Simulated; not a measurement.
# Where PBE misses the cohesive energy: 14 values for a set of simple (sp) metals

PBE was set against 14 reference values (fcc Al, bcc Ba, hcp Be, fcc Ca, hcp Cd, bcc Cs, α-phase Ga, bcc K, bcc Li, hcp Mg, bcc Na, bcc Rb, fcc Sr, hcp Zn), measured values corrected to a static lattice or taken at low temperature (these still hold zero-point motion). Its mean error is -0.07 eV/atom and its mean absolute error 0.13 eV/atom (median 0.08 eV/atom); 11 of 14 lie within 0.2 eV/atom, and the value is below the reference in 11 of 14 cases.

All rows, largest deviation first (by eV/atom; values in eV/atom; a dash: no usable value at that level):

| solid | reference | PBE | PBE error (eV/atom) | in % | HSE06 | PBE0 | r²SCAN |
|---|---|---|---|---|---|---|---|
| hcp Cd | 1.18* | 0.75 | -0.43 | -37 | 0.87 | 0.87 | 1.07 |
| hcp Be | 3.32† | 3.73 | +0.41 | +12 | 3.70 | 3.70 | 3.80 |
| hcp Zn | 1.38* | 1.11 | -0.27 | -20 | 1.18 | 1.17 | 1.47 |
| α-phase Ga | 2.81† | 2.63 | -0.18 | -7 | 2.64 | 2.62 | 2.84 |
| fcc Sr | 1.73* | 1.61 | -0.12 | -7 | 1.57 | 1.54 | 1.79 |
| bcc Cs | 0.81* | 0.71 | -0.10 | -12 | 0.69 | 0.66 | 0.68 |
| bcc Rb | 0.86* | 0.77 | -0.09 | -10 | 0.75 | 0.72 | 0.75 |
| bcc K | 0.94* | 0.87 | -0.07 | -8 | 0.84 | 0.82 | 0.85 |
| bcc Li | 1.67* | 1.61 | -0.06 | -4 | 1.55 | 1.54 | 1.58 |
| fcc Ca | 1.86* | 1.91 | +0.05 | +3 | 1.81 | 1.79 | 2.08 |
| bcc Na | 1.12* | 1.08 | -0.04 | -3 | 1.04 | 1.03 | 1.08 |
| bcc Ba | 1.91* | 1.88 | -0.03 | -1 | 1.77 | 1.73 | 2.04 |
| hcp Mg | 1.51† | 1.50 | -0.01 | -1 | 1.52 | 1.51 | 1.71 |
| fcc Al | 3.43* | 3.43 | 0.00 | +0 | 3.42 | 3.40 | 3.59 |

A star marks references brought to a static lattice; the others are low-temperature values that still hold zero-point motion, which matters most for light elements.

Spin–orbit coupling is left out, also for the solids with elements from indium on (bcc Ba, bcc Cs); its size isn't shown.

† marks references with one source in our tables, § those from which a value of another source on file, of any temperature and not printed here, differs by over 15 %; either can be at fault.

Differences are worked out from unrounded values.

Programs: an electronic-structure code.

The program's runs of these crystals have no spin polarisation.

Free atoms are spin-polarised, in the lowest state found; at levels without +SOC their spin–orbit coupling is left out. Each level is taken at its own relaxed cell. The program's density-functional and Hartree–Fock values are scalar-relativistic unless marked +SOC, with PAW data made under PBE.

Not in this set, of the simple (sp) metals with a reference value in our tables and a result at some level: 4 for the spin–orbit terms of free Br, In, Sn, Te, I and atoms past barium, a cut that leaves lighter open-shell atoms' terms in the errors. These can be a level's best or worst cases. Solids held back whole aren't counted. Layered and molecular crystals are counted apart. The metals Ce to Yb are counted apart.

References as tabulated in Mejia-Rodriguez and Trickey (2018), arXiv:1807.09216; Jana et al. (2018), arXiv:1807.00350; Kittel's textbook; Csonka et al. (2009), arXiv:0903.4037.
